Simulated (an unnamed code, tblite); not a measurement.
# The cluster PtBr₂: charged states by level of theory

What does removing or adding an electron cost or gain for the cluster PtBr₂? Each charged state is run at several levels.

The runs use the unnamed code, Gaussian basis; as each input shows.

The runs, in order: charge +1 doublet, at the geometry of the singlet (PBE0-D4/def2-TZVP, PBE-D4/def2-TZVP, r2SCAN-D4/def2-TZVP, LC-ωPBE(0.10)/def2-TZVP, LC-ωPBE(0.15)/def2-TZVP, LC-ωPBE(0.20)/def2-TZVP, LC-ωPBE(0.30)/def2-TZVP); charge +1 doublet, relaxed (PBE0-D4/def2-TZVP, PBE-D4/def2-TZVP); charge -1 doublet, at the geometry of the singlet (PBE0-D4/def2-TZVPD, PBE-D4/def2-TZVPD, r2SCAN-D4/def2-TZVPD, LC-ωPBE(0.10)/def2-TZVP, LC-ωPBE(0.15)/def2-TZVP, LC-ωPBE(0.20)/def2-TZVP, LC-ωPBE(0.30)/def2-TZVP); the starting singlet's energies come from earlier runs.

2 further runs of the same task are left out: 2 set aside as unsound or not needed. Runs told in other sessions of the task aren't counted.

### Step 1. The relaxed structure

The singlet was relaxed beforehand with B3LYP-D4/def2-TZVP. At that level it is the lowest of the isomers that a small search found.

3 atoms, charge 0, spin multiplicity 1.

Atoms are counted from 1 here; the program's logs count them from 0.

Bond lengths: Pt1–Br2 2.318 Å, Pt1–Br3 2.318 Å. Angles: Br2–Pt1–Br3 112.4°.

Pt takes a core potential in the def2 sets. No spin-orbit coupling is included.

### Step 2. Charge +1 doublet at the fixed geometry, first pass, PBE0-D4/def2-SVP

Contents of in.yaml:

```yaml
crystal:
  periodic: [false, false, false]
  atoms:
    - {symbol: Pt, position_ang: [-0.009166, 0.856546, 0.076553]}
    - {symbol: Br, position_ang: [-1.788414, -0.384745, -0.740393]}
    - {symbol: Br, position_ang: [1.797580, -0.471801, 0.663850]}
basis:
  gaussian: {orbitals: def2-SVP}
total_charge: 1
magnetization: {spin_polarized: true, initial_magnetization: 1}
hamiltonian: {xc: pbe0, dispersion: d4}
output: {orbitals: {seedname: orbitals}}
```

Command:

```bash
dft run in.yaml --threads 4 --pin off --events-out ev --progress --plain --max-ram 3916MiB
```

Output:

```text
Functional definition: PBE0
  name "PBE0"
  cite "Adamo & Barone, J. Chem. Phys. 110, 6158 (1999) doi:10.1063/1.478522"
  cite "Perdew, Burke & Ernzerhof, Phys. Rev. Lett. 77, 3865 (1996) doi:10.1103/PhysRevLett.77.3865"
  parent pbe
  parameter a = 0.25
  parameter kappa = 0.804
  parameter beta = 0.06672455060314922
  exchange = (1 - a)*pbe_x(kappa = kappa, mu = beta*pi^2/3) + a*exact_x
  correlation = pbe_c(beta = beta)
932 factors; integrals over basis functions are off by at most 5.3e-4 eV
mean field evaluation 1: about -143290.7596 eV, gradient 3.6e1 eV
mean field evaluation 2: about -143244.0455 eV, gradient 1.0e2 eV
mean field evaluation 4: about -143297.6260 eV, gradient 4.8e0 eV
mean field evaluation 8: about -143297.7806 eV, gradient 2.7e-1 eV
mean field evaluation 16: about -143297.7811 eV, gradient 1.4e-3 eV
mean field evaluation 32: about -143297.7811 eV, gradient 8.3e-6 eV
mean field -143297.78114577 eV, -5266.0963263825 hartree, gradient 6.7e-6 eV, S^2 0.753602; 5 other end points of the search recorded, 0 dependent functions left out
reference -143297.78117239 eV, -5266.0963273607 hartree; 44, 43 occupied and 52, 53 virtual orbitals, 932 factors
Total energy: -143297.87296466 eV, -5266.0997006644 hartree
```

It took 8 s on 4 threads of Arm Neoverse V1, shared host.

HOMO -13.89 eV, LUMO -11.78 eV (over both spins); ⟨S²⟩ 0.754 (pure: 0.75).

### Step 3. Charge +1 doublet at the fixed geometry, PBE0-D4/def2-TZVP

start.molden holds the orbitals of an earlier run on this state, given as this run's starting guess.

in.yaml, as its differences from that of step 2:

```diff
@@ -7,3 +7,3 @@
 basis:
-  gaussian: {orbitals: def2-SVP}
+  gaussian: {orbitals: def2-TZVP, initial_orbitals: start.molden}
 total_charge: 1
@@ -11,2 +11,3 @@
 hamiltonian: {xc: pbe0, dispersion: d4}
+scf: {omitted_lower_state_checks: [starts]}
 output: {orbitals: {seedname: orbitals}}
```

Launched as before.

Output (excerpt; [...] marks lines left out):

```text
Functional definition: PBE0
  name "PBE0"
  cite "Adamo & Barone, J. Chem. Phys. 110, 6158 (1999) doi:10.1063/1.478522"
  cite "Perdew, Burke & Ernzerhof, Phys. Rev. Lett. 77, 3865 (1996) doi:10.1103/PhysRevLett.77.3865"
  parent pbe
[...]
1020 factors; integrals over basis functions are off by at most 1.0e-3 eV
[...]
mean field -143315.16785081 eV, -5266.7352760074 hartree, gradient 2.3e-6 eV, S^2 0.754587; 0 other end points of the search recorded, 0 dependent functions left out
reference -143315.16787633 eV, -5266.7352769453 hartree; 44, 43 occupied and 92, 93 virtual orbitals, 1020 factors
Total energy: -143315.25966860 eV, -5266.7386502490 hartree
Checks for a lower state left out: starts
```

Run time: 9.5 s. Hardware: 4 threads of Arm Neoverse V1, shared host.

HOMO -13.81 eV, LUMO -11.65 eV (over both spins); ⟨S²⟩ 0.755 (pure: 0.75).

### Step 4. Charge +1 doublet at the fixed geometry, PBE-D4/def2-TZVP

in.yaml, as its differences from that of step 3:

```diff
@@ -10,3 +10,3 @@
 magnetization: {spin_polarized: true, initial_magnetization: 1}
-hamiltonian: {xc: pbe0, dispersion: d4}
+hamiltonian: {xc: pbe, dispersion: d4}
 scf: {omitted_lower_state_checks: [starts]}
```

The command is unchanged.

Output:

```text
Functional definition: PBE
  name "PBE"
  cite "Perdew, Burke & Ernzerhof, Phys. Rev. Lett. 77, 3865 (1996) doi:10.1103/PhysRevLett.77.3865"
  parent pbe
  parameter kappa = 0.804
  parameter beta = 0.06672455060314922
  exchange = pbe_x(kappa = kappa, mu = beta*pi^2/3)
  correlation = pbe_c(beta = beta)
these checks for a lower state are left out or cut short: starts
1148 factors; their error is unknown
mean field evaluation 1: about -143312.3486 eV, gradient 8.7e0 eV
mean field evaluation 2: about -143312.4779 eV, gradient 2.1e-1 eV
mean field evaluation 4: about -143312.4316 eV, gradient 9.8e-2 eV
mean field evaluation 8: about -143312.4316 eV, gradient 1.8e-5 eV
mean field evaluation 16: about -143312.4316 eV, gradient 4.4e-6 eV
mean field -143312.43160443 eV, -5266.6347208079 hartree, gradient 4.4e-6 eV, S^2 0.751389; 0 other end points of the search recorded, 0 dependent functions left out
reference -143312.43163823 eV, -5266.6347220498 hartree; 44, 43 occupied and 92, 93 virtual orbitals, 1148 factors
Total energy: -143312.53854728 eV, -5266.6386508850 hartree
Checks for a lower state left out: starts
```

Run time: 4.9 s. Hardware: 4 threads of Arm Neoverse V1, shared host.

Report: HOMO -12.53 eV, LUMO -12.22 eV (over both spins); ⟨S²⟩ 0.751 (pure: 0.75).

### Step 5. Charge +1 doublet at the fixed geometry, r2SCAN-D4/def2-TZVP

in.yaml, as its differences from that of step 4:

```diff
@@ -10,3 +10,3 @@
 magnetization: {spin_polarized: true, initial_magnetization: 1}
-hamiltonian: {xc: pbe, dispersion: d4}
+hamiltonian: {xc: r2scan, dispersion: d4}
 scf: {omitted_lower_state_checks: [starts]}
```

Same command.

Output (excerpt; [...] marks lines left out):

```text
Functional definition: r2SCAN
  name "r2SCAN"
  cite "Furness, Kaplan, Ning, Perdew & Sun, J. Phys. Chem. Lett. 11, 8208 (2020) doi:10.1021/acs.jpclett.0c02405"
  cite "Furness, Kaplan, Ning, Perdew & Sun, J. Phys. Chem. Lett. 11, 9248 (2020) doi:10.1021/acs.jpclett.0c03077"
  parent r2scan
[...]
1148 factors; their error is unknown
[...]
mean field -143332.50371663 eV, -5267.3723573255 hartree, gradient 2.3e-6 eV, S^2 0.808632; 0 other end points of the search recorded, 0 dependent functions left out
reference -143332.50372935 eV, -5267.3723577930 hartree; 44, 43 occupied and 92, 93 virtual orbitals, 1148 factors
Total energy: -143332.52413449 eV, -5267.3731076682 hartree
Checks for a lower state left out: starts
```

It took 27 s on 4 threads of Arm Neoverse V1, shared host.

From the report: HOMO -12.86 eV, LUMO -12.30 eV (over both spins); ⟨S²⟩ 0.809 (pure: 0.75).

### Step 6. Charge +1 doublet at the fixed geometry, LC-ωPBE(0.10)/def2-TZVP

in.yaml, as its differences from that of step 5:

```diff
@@ -10,3 +10,3 @@
 magnetization: {spin_polarized: true, initial_magnetization: 1}
-hamiltonian: {xc: r2scan, dispersion: d4}
+hamiltonian: {xc: {name: LC-wPBE, parameters: {omega: 0.1/bohr}}}
 scf: {omitted_lower_state_checks: [starts]}
```

Same command.

Output (excerpt; [...] marks lines left out):

```text
Functional definition: LC-wPBE
  name "LC-wPBE"
  cite "Vydrov & Scuseria, J. Chem. Phys. 125, 234109 (2006) doi:10.1063/1.2409292"
  cite "Heyd & Scuseria, J. Chem. Phys. 120, 7274 (2004) doi:10.1063/1.1668634"
  cite "Ernzerhof & Perdew, J. Chem. Phys. 109, 3313 (1998) doi:10.1063/1.476928"
  cite "Perdew, Burke & Ernzerhof, Phys. Rev. Lett. 77, 3865 (1996) doi:10.1103/PhysRevLett.77.3865"
  parent pbe
[...]
  with omega = 0.1/bohr from the input
[...]
1148 factors; their error is unknown
61 factors; integrals over basis functions are off by at most 1.9e-6 eV
[...]
mean field -143311.33519995 eV, -5266.5944286862 hartree, gradient 5.9e-6 eV, S^2 0.751685; 0 other end points of the search recorded, 0 dependent functions left out
reference -143311.33520005 eV, -5266.5944286899 hartree; 44, 43 occupied and 92, 93 virtual orbitals, 1148 factors
Total energy: -143311.33520005 eV, -5266.5944286899 hartree
Checks for a lower state left out: starts
```

Run time: 13 s. Hardware: 4 threads of Arm Neoverse V1, shared host.

From the report: HOMO -13.99 eV, LUMO -10.87 eV (over both spins); ⟨S²⟩ 0.752 (pure: 0.75).

### Step 7. Charge +1 doublet at the fixed geometry, LC-ωPBE(0.15)/def2-TZVP

in.yaml, as its differences from that of step 6:

```diff
@@ -10,3 +10,3 @@
 magnetization: {spin_polarized: true, initial_magnetization: 1}
-hamiltonian: {xc: {name: LC-wPBE, parameters: {omega: 0.1/bohr}}}
+hamiltonian: {xc: {name: LC-wPBE, parameters: {omega: 0.15/bohr}}}
 scf: {omitted_lower_state_checks: [starts]}
```

Same command.

Output (excerpt; [...] marks lines left out):

```text
Functional definition: LC-wPBE
  name "LC-wPBE"
  cite "Vydrov & Scuseria, J. Chem. Phys. 125, 234109 (2006) doi:10.1063/1.2409292"
  cite "Heyd & Scuseria, J. Chem. Phys. 120, 7274 (2004) doi:10.1063/1.1668634"
  cite "Ernzerhof & Perdew, J. Chem. Phys. 109, 3313 (1998) doi:10.1063/1.476928"
  cite "Perdew, Burke & Ernzerhof, Phys. Rev. Lett. 77, 3865 (1996) doi:10.1103/PhysRevLett.77.3865"
  parent pbe
[...]
  with omega = 0.15/bohr from the input
[...]
1148 factors; their error is unknown
77 factors; integrals over basis functions are off by at most 1.4e-5 eV
[...]
mean field -143311.42583783 eV, -5266.5977595668 hartree, gradient 8.3e-6 eV, S^2 0.752339; 0 other end points of the search recorded, 0 dependent functions left out
reference -143311.42583787 eV, -5266.5977595682 hartree; 44, 43 occupied and 92, 93 virtual orbitals, 1148 factors
Total energy: -143311.42583787 eV, -5266.5977595682 hartree
Checks for a lower state left out: starts
```

Wall time 9.5 s (4 threads of Arm Neoverse V1, shared host).

Report: HOMO -14.61 eV, LUMO -10.45 eV (over both spins); ⟨S²⟩ 0.752 (pure: 0.75).

### Step 8. Charge +1 doublet at the fixed geometry, LC-ωPBE(0.20)/def2-TZVP

in.yaml, as its differences from that of step 7:

```diff
@@ -10,3 +10,3 @@
 magnetization: {spin_polarized: true, initial_magnetization: 1}
-hamiltonian: {xc: {name: LC-wPBE, parameters: {omega: 0.15/bohr}}}
+hamiltonian: {xc: {name: LC-wPBE, parameters: {omega: 0.2/bohr}}}
 scf: {omitted_lower_state_checks: [starts]}
```

Same command.

Output (excerpt; [...] marks lines left out):

```text
Functional definition: LC-wPBE
  name "LC-wPBE"
  cite "Vydrov & Scuseria, J. Chem. Phys. 125, 234109 (2006) doi:10.1063/1.2409292"
  cite "Heyd & Scuseria, J. Chem. Phys. 120, 7274 (2004) doi:10.1063/1.1668634"
  cite "Ernzerhof & Perdew, J. Chem. Phys. 109, 3313 (1998) doi:10.1063/1.476928"
  cite "Perdew, Burke & Ernzerhof, Phys. Rev. Lett. 77, 3865 (1996) doi:10.1103/PhysRevLett.77.3865"
  parent pbe
[...]
  with omega = 0.2/bohr from the input
[...]
1148 factors; their error is unknown
108 factors; integrals over basis functions are off by at most 1.6e-5 eV
[...]
mean field -143311.48016921 eV, -5266.5997562084 hartree, gradient 5.2e-6 eV, S^2 0.753434; 0 other end points of the search recorded, 0 dependent functions left out
reference -143311.48016924 eV, -5266.5997562092 hartree; 44, 43 occupied and 92, 93 virtual orbitals, 1148 factors
Total energy: -143311.48016924 eV, -5266.5997562092 hartree
Checks for a lower state left out: starts
```

Run time: 11 s. Hardware: 4 threads of Arm Neoverse V1, shared host.

From the report: HOMO -15.09 eV, LUMO -10.18 eV (over both spins); ⟨S²⟩ 0.753 (pure: 0.75).

### Step 9. Charge +1 doublet at the fixed geometry, LC-ωPBE(0.30)/def2-TZVP

in.yaml, as its differences from that of step 8:

```diff
@@ -10,3 +10,3 @@
 magnetization: {spin_polarized: true, initial_magnetization: 1}
-hamiltonian: {xc: {name: LC-wPBE, parameters: {omega: 0.2/bohr}}}
+hamiltonian: {xc: {name: LC-wPBE, parameters: {omega: 0.3/bohr}}}
 scf: {omitted_lower_state_checks: [starts]}
```

Same command.

Output (excerpt; [...] marks lines left out):

```text
Functional definition: LC-wPBE
  name "LC-wPBE"
  cite "Vydrov & Scuseria, J. Chem. Phys. 125, 234109 (2006) doi:10.1063/1.2409292"
  cite "Heyd & Scuseria, J. Chem. Phys. 120, 7274 (2004) doi:10.1063/1.1668634"
  cite "Ernzerhof & Perdew, J. Chem. Phys. 109, 3313 (1998) doi:10.1063/1.476928"
  cite "Perdew, Burke & Ernzerhof, Phys. Rev. Lett. 77, 3865 (1996) doi:10.1103/PhysRevLett.77.3865"
  parent pbe
[...]
  with omega = 0.3/bohr from the input
[...]
1148 factors; their error is unknown
181 factors; integrals over basis functions are off by at most 6.3e-5 eV
[...]
mean field -143311.59638980 eV, -5266.6040272363 hartree, gradient 8.2e-6 eV, S^2 0.936542; 0 other end points of the search recorded, 0 dependent functions left out
reference -143311.59638981 eV, -5266.6040272367 hartree; 44, 43 occupied and 92, 93 virtual orbitals, 1148 factors
Total energy: -143311.59638981 eV, -5266.6040272367 hartree
Checks for a lower state left out: starts
```

Run time: 15 s. Hardware: 4 threads of Arm Neoverse V1, shared host.

Report: HOMO -15.80 eV, LUMO -9.79 eV (over both spins); ⟨S²⟩ 0.937 (pure: 0.75). Doubts: spin contamination.

### Step 10. Vertical ionisation energy

Charged state less starting state, singlet to doublet; the starting state's energies are those of its earlier runs.

```
              level  vertical ionisation energy (eV)   time
   PBE-D4/def2-TZVP                            +9.21  6.2 s
r2SCAN-D4/def2-TZVP                            +9.38   31 s
  PBE0-D4/def2-TZVP                            +9.59   12 s
```

Times add the two runs; a level without a time comes out of a correlated run.

Beside −ε(HOMO) of the starting state:

```
              level  −ε(HOMO) (eV)  by difference (eV)  mismatch (eV)
   PBE-D4/def2-TZVP           6.19                9.21          -3.02
r2SCAN-D4/def2-TZVP           6.48                9.38          -2.91
  PBE0-D4/def2-TZVP           7.55                9.59          -2.04
```

Tuning ω of LC-ωPBE, so that −ε(HOMO) meets the ionisation energy:

```
ω (1/bohr)  −ε(HOMO) (eV)  by difference (eV)
       0.1           7.65                9.25
      0.15           8.27                9.35
       0.2           8.80                9.48
       0.3           9.62                9.75
```

### Step 11. Relaxing the charge +1 doublet

Contents of in.yaml:

```yaml
crystal:
  periodic: [false, false, false]
  atoms:
    - {symbol: Pt, position_ang: [-0.009166, 0.856546, 0.076553]}
    - {symbol: Br, position_ang: [-1.788414, -0.384745, -0.740393]}
    - {symbol: Br, position_ang: [1.797580, -0.471801, 0.663850]}
basis:
  gaussian: {orbitals: def2-TZVP}
total_charge: 1
magnetization: {spin_polarized: true, initial_magnetization: 1}
hamiltonian: {xc: {name: B3LYP}, dispersion: d4}
scf: {lower_state_search: "off"}
output: {orbitals: {seedname: orbitals}}
relax: {f_tol: 0.02, max_steps: 100}
```

The command is unchanged.

Output (excerpt; [...] marks lines left out):

```text
Functional definition: B3LYP
  name "B3LYP"
  cite "Stephens, Devlin, Chabalowski & Frisch, J. Phys. Chem. 98, 11623 (1994) doi:10.1021/j100096a001"
  cite "Becke, Phys. Rev. A 38, 3098 (1988) doi:10.1103/PhysRevA.38.3098"
  cite "Lee, Yang & Parr, Phys. Rev. B 37, 785 (1988) doi:10.1103/PhysRevB.37.785"
  cite "Vosko, Wilk & Nusair, Can. J. Phys. 58, 1200 (1980) doi:10.1139/p80-159"
[...]
1095 factors; integrals over basis functions are off by at most 2.2e-4 eV
[...]
mean field -143334.33309341 eV, -5267.4395856825 hartree, gradient 6.0e-6 eV, S^2 0.753439; 0 other end points of the search recorded, 0 dependent functions left out
[...]
reference -143334.33331127 eV, -5267.4395936885 hartree; 44, 43 occupied and 92, 93 virtual orbitals, 1095 factors
relax step   1: F+E_penalty+E_count = -143334.51264461 eV  Δ(F+E_penalty+E_count) = +0.000e0 eV  max|allowed force component| = 8.146e-1 eV/Å  Δτ_max = 0.0000 Å  (22 SCF iters, accepted)
[...]
relax step   2: F+E_penalty+E_count = -143334.54072463 eV  Δ(F+E_penalty+E_count) = -2.808e-2 eV  max|allowed force component| = 2.979e-1 eV/Å  Δτ_max = 0.0525 Å  (33 SCF iters, accepted)
[...]
relax step   3: F+E_penalty+E_count = -143334.54714305 eV  Δ(F+E_penalty+E_count) = -6.418e-3 eV  max|allowed force component| = 1.618e-2 eV/Å  Δτ_max = 0.0305 Å  (29 SCF iters, accepted)
Total energy: -143334.54735954 eV, -5267.4474598175 hartree
Atom 0 at    -0.008830     0.824055     0.073645 Å, force     0.000140    -0.011925    -0.001061 eV/Å
Atom 1 at    -1.768451    -0.368984    -0.731055 Å, force    -0.016179     0.006350    -0.005778 eV/Å
Atom 2 at     1.777282    -0.455072     0.657421 Å, force     0.016039     0.005576     0.006839 eV/Å
Dipole moment:    -0.000284     0.026464     0.002365 e Å
Checks for a lower state left out: stability, starts, cluster_reference, orbital_swaps, neighbouring_geometries, increment
```

It took 12 s on 4 threads of Arm Neoverse V1, shared host.

Along the way:

```
step  energy from step 1 (eV)  largest force component (eV/Å)
   1                   0.0000                          0.8146
   2                  -0.0281                          0.2979
   3                  -0.0345                          0.0162
```

Close pairs (by a distance rule), those that changed most:

```
   bond  before (Å)  after (Å)  change (Å)
Pt1–Br2       2.318      2.273      -0.045
Pt1–Br3       2.318      2.273      -0.045
```

### Step 12. Charge +1 doublet, PBE0-D4/def2-TZVP

Contents of in.yaml:

```yaml
crystal:
  periodic: [false, false, false]
  atoms:
    - {symbol: Pt, position_ang: [-0.008830, 0.824055, 0.073645]}
    - {symbol: Br, position_ang: [-1.768451, -0.368984, -0.731055]}
    - {symbol: Br, position_ang: [1.777282, -0.455072, 0.657421]}
basis:
  gaussian: {orbitals: def2-TZVP, initial_orbitals: start.molden}
total_charge: 1
magnetization: {spin_polarized: true, initial_magnetization: 1}
hamiltonian: {xc: pbe0, dispersion: d4}
scf: {omitted_lower_state_checks: [starts]}
output: {orbitals: {seedname: orbitals}}
```

The command is unchanged.

Output (excerpt; [...] marks lines left out):

```text
Functional definition: PBE0
  name "PBE0"
  cite "Adamo & Barone, J. Chem. Phys. 110, 6158 (1999) doi:10.1063/1.478522"
  cite "Perdew, Burke & Ernzerhof, Phys. Rev. Lett. 77, 3865 (1996) doi:10.1103/PhysRevLett.77.3865"
  parent pbe
[...]
1020 factors; integrals over basis functions are off by at most 8.6e-4 eV
[...]
mean field -143315.24722188 eV, -5266.7381928405 hartree, gradient 5.9e-6 eV, S^2 0.754436; 0 other end points of the search recorded, 0 dependent functions left out
reference -143315.24724724 eV, -5266.7381937726 hartree; 44, 43 occupied and 92, 93 virtual orbitals, 1020 factors
Total energy: -143315.33965425 eV, -5266.7415896676 hartree
Checks for a lower state left out: starts
```

Run time: 7.5 s. Hardware: 4 threads of Arm Neoverse V1, shared host.

From the report: HOMO -13.84 eV, LUMO -11.58 eV (over both spins); ⟨S²⟩ 0.754 (pure: 0.75).

### Step 13. Charge +1 doublet, PBE-D4/def2-TZVP

in.yaml, as its differences from that of step 12:

```diff
@@ -10,3 +10,3 @@
 magnetization: {spin_polarized: true, initial_magnetization: 1}
-hamiltonian: {xc: pbe0, dispersion: d4}
+hamiltonian: {xc: pbe, dispersion: d4}
 scf: {omitted_lower_state_checks: [starts]}
```

Launched as before.

Output:

```text
Functional definition: PBE
  name "PBE"
  cite "Perdew, Burke & Ernzerhof, Phys. Rev. Lett. 77, 3865 (1996) doi:10.1103/PhysRevLett.77.3865"
  parent pbe
  parameter kappa = 0.804
  parameter beta = 0.06672455060314922
  exchange = pbe_x(kappa = kappa, mu = beta*pi^2/3)
  correlation = pbe_c(beta = beta)
these checks for a lower state are left out or cut short: starts
1148 factors; their error is unknown
mean field evaluation 1: about -143312.4036 eV, gradient 8.7e0 eV
mean field evaluation 2: about -143312.5313 eV, gradient 2.1e-1 eV
mean field evaluation 4: about -143312.4745 eV, gradient 9.3e-2 eV
mean field evaluation 8: about -143312.4745 eV, gradient 1.7e-5 eV
mean field -143312.47452454 eV, -5266.6362980928 hartree, gradient 7.1e-6 eV, S^2 0.751349; 0 other end points of the search recorded, 0 dependent functions left out
reference -143312.47455817 eV, -5266.6362993284 hartree; 44, 43 occupied and 92, 93 virtual orbitals, 1148 factors
Total energy: -143312.58230897 eV, -5266.6402590973 hartree
Checks for a lower state left out: starts
```

Run time: 4.8 s. Hardware: 4 threads of Arm Neoverse V1, shared host.

Report: HOMO -12.52 eV, LUMO -12.18 eV (over both spins); ⟨S²⟩ 0.751 (pure: 0.75).

### Step 14. Adiabatic ionisation energy

Charged state less starting state, singlet to doublet; the starting state's energies are those of its earlier runs.

```
            level  adiabatic ionisation energy (eV)   time
 PBE-D4/def2-TZVP                             +9.16  6.1 s
PBE0-D4/def2-TZVP                             +9.51  9.8 s
```

Times add the two runs; a level without a time comes out of a correlated run.

[end of part 1 of 2]
